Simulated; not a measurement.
Cubic ReO₃, treated with rVV10 (plane waves, PAW).

Run with plane-wave cutoff 520 eV, 14×14×14 k mesh, Fermi–Dirac smearing 0.05 eV, no spin polarisation, scalar-relativistic PAW data made under PBE.

Energies at three volumes about the minimum:

| V (Å³/atom) | E − E_lowest (meV/atom) |
|---|---|
| 13.379 | 4.14 |
| 13.652 | 0.00 |
| 13.925 | 3.85 |

Question: Fit a parabola by hand: where is the minimum, what lattice constant follows, and what is the bulk modulus?

Answer: Slopes: (0.00 − 4.14)/(13.652 − 13.379) = -15.165 and (3.85 − 0.00)/(13.925 − 13.652) = 14.103 meV/Å³. Curvature E″ = 2 × (14.103 − (-15.165))/(13.925 − 13.379) = 107.209 meV/Å⁶. From the middle of the first interval, the slope vanishes at V0 = 13.5155 − (-15.165)/107.209 = 13.657 Å³/atom. B = V0 E″ = 13.657 × 107.209 meV/Å³ × 0.1602 GPa per meV/Å³ = 235 GPa. With 4 atoms in the cube, a = (4 × 13.657)^(1/3) = 3.794 Å. The full Birch–Murnaghan fit to all volumes gives V0 = 13.652 Å³/atom and B0 = 234 GPa.

Measured, for comparison: lattice constant a 3.750 Å (12 K, zero-point motion not removed; as tabulated in Božin et al. (2012), arXiv:1206.7116).

The program is a code for electronic structure.
